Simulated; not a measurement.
# B(CO)H3 (CH₃BO): reading failed and doubtful runs

5 inputs were typed for B(CO)H3 (CH₃BO). Each is run as it stands; the log then has to tell whether the result can be used.

Computed with an electronic-structure code, Gaussian basis. Level: the settings change from run to run.

## (1) The geometry

The geometry comes from an earlier relaxation with PBE-D4 in a triple-zeta def2 set; it is a stationary point.

6 atoms, charge 0, spin multiplicity 1.

Atoms are counted from 1 here; the program's logs count them from 0.

Bond lengths: B1–C2 1.504 Å, B1–H4 1.217 Å, B1–H5 1.216 Å, B1–H6 1.217 Å, C2–O3 1.143 Å. Angles: C2–B1–H4 104.9°, C2–B1–H5 105.8°, C2–B1–H6 105.0°, H4–B1–H5 113.4°, H4–B1–H6 113.2°, H5–B1–H6 113.4°, B1–C2–O3 179.3°.

## (2) Try 1

The input, in.yaml:

```yaml
crystal:
  periodic: [false, false, false]
  atoms:
    - {symbol: B, position_ang: [-0.011265, 0.002286, -0.532075]}
    - {symbol: C, position_ang: [0.013277, 0.006073, 0.972075]}
    - {symbol: O, position_ang: [0.039568, -0.001786, 2.115214]}
    - {symbol: H, position_ang: [1.159442, 0.003378, -0.863954]}
    - {symbol: H, position_ang: [-0.606124, 1.011610, -0.856624]}
    - {symbol: H, position_ang: [-0.594898, -1.021551, -0.834637]}
basis:
  gaussian: {orbitals: cc-pVDZ}
total_charge: 1
magnetization: {spin_polarized: true, initial_magnetization: 2}
hamiltonian: {xc: {name: HF}}
scf: {lower_state_search: light}
```

On the command line:

```
$ dft run in.yaml --threads 2 --pin off --events-out ev --progress --plain --max-ram 4352MiB
```

Output:

```text
Error: a molecule whose nuclei and cores have a total charge of 22 cannot have a net charge of 1 together with 2 unpaired electrons
```

Run time: 0.05 s. Hardware: 2 threads of AMD EPYC 7R43, shared host.

Diagnosis: The program refused the input. The number of unpaired electrons doesn't fit the electron count. To mend it, make charge and initial_magnetization agree: an even electron count takes an even number of unpaired electrons.

## (3) Try 2

The input, in.yaml:

```yaml
crystal:
  periodic: [false, false, false]
  atoms:
    - {symbol: B, position_ang: [-0.011265, 0.002286, -0.532075]}
    - {symbol: C, position_ang: [0.013277, 0.006073, 0.972075]}
    - {symbol: O, position_ang: [0.039568, -0.001786, 2.115214]}
    - {symbol: H, position_ang: [1.159442, 0.003378, -0.863954]}
    - {symbol: H, position_ang: [-0.606124, 1.011610, -0.856624]}
    - {symbol: H, position_ang: [-0.594898, -1.021551, -0.834637]}
basis:
  gaussian: {orbitals: 6-31G, nuclear_model: gaussian, point_charges: [{charge: 2.00, position_ang: [3.785, -0.252, 0.671]}]}
hamiltonian: {xc: {name: HF}}
correlation: {method: mp2, frozen_orbitals: {B: 0}}
scf: {omitted_lower_state_checks: [starts]}
```

Same command.

Output:

```text
Functional definition: HF
  name "HF"
  cite "Fock, Z. Phys. 61, 126 (1930) doi:10.1007/BF01340294"
  parent pbe
  exchange = exact_x
  correlation = 0
these checks for a lower state are left out or cut short: starts
Error: "frozen_orbitals" has no count for C
```

Wall time 0.1 s (2 threads of AMD EPYC 7R43, shared host).

**Diagnosis.** Refused before any calculation. Frozen orbitals are typed for one element alone, and the program wants a count for each. Fix: leave frozen_orbitals out, or give every element a count that its core really has, and remove the point charge.

## (4) Try 3

The input, in.yaml:

```yaml
crystal:
  periodic: [false, false, false]
  atoms:
    - {symbol: B, position_ang: [-0.024783, 0.005029, -1.170564]}
    - {symbol: C, position_ang: [0.029209, 0.013361, 2.138566]}
    - {symbol: O, position_ang: [0.087050, -0.003930, 4.653472]}
    - {symbol: H, position_ang: [2.550772, 0.007431, -1.900698]}
    - {symbol: H, position_ang: [-1.333473, 2.225543, -1.884573]}
    - {symbol: H, position_ang: [-1.308775, -2.247412, -1.836202]}
basis:
  gaussian: {orbitals: 6-31G}
total_charge: -1
magnetization: {spin_polarized: true, initial_magnetization: 1}
hamiltonian: {xc: {name: HF}}
correlation: {method: ccsd}
```

The command is unchanged.

Output, shortened:

```text
Functional definition: HF
  name "HF"
  cite "Fock, Z. Phys. 61, 126 (1930) doi:10.1007/BF01340294"
  parent pbe
[...]
424 factors; integrals over basis functions are off by at most 2.2e-4 eV
[...]
mean field -3768.69048704 eV, -138.4968208886 hartree, gradient 2.6e-10 eV, S^2 4.442978; 61 other end points of the search recorded, 0 dependent functions left out
determinant -3768.69048704 eV, -138.4968208886 hartree, with singles and doubles -3773.37829085 eV, -138.6690945009 hartree
determinant -3768.69028115 eV, -138.4968133222 hartree, with singles and doubles -3773.37786274 eV, -138.6690787684 hartree
determinant -3768.68981869 eV, -138.4967963270 hartree, with singles and doubles -3773.37695545 eV, -138.6690454262 hartree
determinant -3768.68961386 eV, -138.4967887997 hartree, with singles and doubles -3773.37653128 eV, -138.6690298380 hartree
[...]
determinant -3768.66331034 eV, -138.4958221633 hartree, with singles and doubles -3773.65938172 eV, -138.6794244001 hartree
determinant -3768.59827504 eV, -138.4934321601 hartree, with singles and doubles -3773.59575429 eV, -138.6770861353 hartree
determinant -3768.21905725 eV, -138.4794961634 hartree, with no singles and doubles
determinant -3768.21848791 eV, -138.4794752405 hartree, with no singles and doubles
determinant -3767.58931455 eV, -138.4563535461 hartree, with singles and doubles -3773.31021011 eV, -138.6665925799 hartree
3 core orbitals not correlated: weight in the atoms' cores, before any rotation towards them, 1.000 or more for the frozen orbitals, at most 0.000 for the correlated occupied ones
reference -3768.69048704 eV, -138.4968208886 hartree; 9, 8 occupied and 21, 22 virtual orbitals, 424 factors
second order -3.21833413 eV of doubles, -0.00000000 eV of singles
cycle   1  -4.96923148 eV  change   -2.1e-7 eV  update   8.4e-6
cycle   2  -4.96923212 eV  change   -6.4e-7 eV  update   8.0e-6
Total energy: -3773.65971916 eV, -138.6794368008 hartree
```

Run time: 80 s. Hardware: 2 threads of AMD EPYC 7R43, shared host.

What is wrong: It ended without an error, which proves nothing about the input. The geometry is stretched to more than twice its size. The shortest distance is 2.52 Å (C2–O3), against 1.14 Å in the relaxed molecule. It also asks for charge -1 and multiplicity 2, another species or state than the molecule above. Its energy is no property of the relaxed molecule. Cure: use the relaxed coordinates, and set charge and spin to those of the species named.

## (5) Try 4

The input, in.yaml:

```yaml
crystal:
  periodic: [false, false, false]
  atoms:
    - {symbol: B, position_ang: [-0.011265, 0.002286, -0.532075]}
    - {symbol: C, position_ang: [0.013277, 0.006073, 0.972075]}
    - {symbol: O, position_ang: [0.039568, -0.001786, 2.115214]}
    - {symbol: H, position_ang: [1.159442, 0.003378, -0.863954]}
    - {symbol: H, position_ang: [-0.606124, 1.011610, -0.856624]}
    - {symbol: H, position_ang: [-0.594898, -1.021551, -0.834637]}
basis:
  gaussian: {orbitals: "6-31G*"}
hamiltonian: {xc: {name: wB97X-D}}
accuracy: high
scf: {lower_state_search: off}
```

Same command.

Output:

```text
Error: YAML parse error: error: line 12 column 19: hamiltonian.xc: no functional is named "wB97X-D"; the names, which are not case-sensitive, are SVWN5, SPW92, PBE, PBE0, PBEsol, revPBE, revPBE0, RPBE, rPW86-PBE, HSE06, wPBEh, LC-wPBE, HISS, HF, BLYP, B3LYP, B3LYP5, BHLYP, CAM-B3LYP, r2SCAN, r2SCANh, r2SCAN0, r2SCAN50, B97, wB97, wB97X, wB97X-V, B97M-V, wB97M-V, B2PLYP, B2GP-PLYP, PBE0-DH, PBE-QIDH
  --> <input>:12:19
   |
10 | basis:
11 |   gaussian: {orbitals: "6-31G*"}
12 | hamiltonian: {xc: {name: wB97X-D}}
   |                   ^ hamiltonian.xc: no functional is named "wB97X-D"; the names, which are not case-sensitive, are SVWN5, SPW92, PBE, PBE0, PBEsol, revPBE, revPBE0, RPBE, rPW86-PBE, HSE06, wPBEh, LC-wPBE, HISS, HF, BLYP, B3LYP, B3LYP5, BHLYP, CAM-B3LYP, r2SCAN, r2SCANh, r2SCAN0, r2SCAN50, B97, wB97, wB97X, wB97X-V, B97M-V, wB97M-V, B2PLYP, B2GP-PLYP, PBE0-DH, PBE-QIDH
13 | accuracy: high
14 | scf: {lower_state_search: off}
   |
```

Run time: 0.05 s. Hardware: 2 threads of AMD EPYC 7R43, shared host.

**Diagnosis.** Refused before any calculation. The method's name isn't one that the program takes here. Cure: name a functional that the program knows.

## (6) Try 5

The input, in.yaml:

```yaml
crystal:
  periodic: [false, false, false]
  atoms:
    - {symbol: Xx, position_ang: [-0.011265, 0.002286, -0.532075]}
    - {symbol: C, position_ang: [0.013277, 0.006073, 0.972075]}
    - {symbol: O, position_ang: [0.039568, -0.001786, 2.115214]}
    - {symbol: H, position_ang: [1.159442, 0.003378, -0.863954]}
    - {symbol: H, position_ang: [-0.606124, 1.011610, -0.856624]}
    - {symbol: H, position_ang: [-0.594898, -1.021551, -0.834637]}
basis:
  gaussian: {orbitals: 6-31G}
hamiltonian: {xc: {name: RPBE}, dispersion: d3bjatm}
scf: {lower_state_search: full}
```

The command is unchanged.

Output:

```text
Error: YAML parse error: error: line 4 column 16: `Xx` is not an element symbol (H … Og, case-exact)
 --> <input>:4:16
  |
2 |   periodic: [false, false, false]
3 |   atoms:
4 |     - {symbol: Xx, position_ang: [-0.011265, 0.002286, -0.532075]}
  |                ^ `Xx` is not an element symbol (H … Og, case-exact)
5 |     - {symbol: C, position_ang: [0.013277, 0.006073, 0.972075]}
6 |     - {symbol: O, position_ang: [0.039568, -0.001786, 2.115214]}
  |
```

Wall time 0.05 s (2 threads of AMD EPYC 7R43, shared host).

**Diagnosis.** The program refused the input. An element symbol is wrong. Fix: correct the symbol.

## (7) Summary

| try | level | ended | cause | time |
| --- | --- | --- | --- | --- |
| 1 | HF/cc-pVDZ | refused | the number of unpaired electrons doesn't fit the electron count | 0.05 s |
| 2 | MP2/6-31G | refused | frozen orbitals are typed for one element alone, and the program wants a count for each | 0.1 s |
| 3 | CCSD/6-31G | converged | the geometry is stretched to more than twice its size | 80 s |
| 4 | wB97X-D/6-31G* | refused | the method's name isn't one that the program takes here | 0.05 s |
| 5 | RPBE/6-31G | refused | an element symbol is wrong | 0.05 s |

In words: 4 refused, 1 converged. A refusal costs next to no computing time. The dangerous case is the input that converges on a wrong geometry, charge, spin, basis or grid: often only a look at the input shows it.
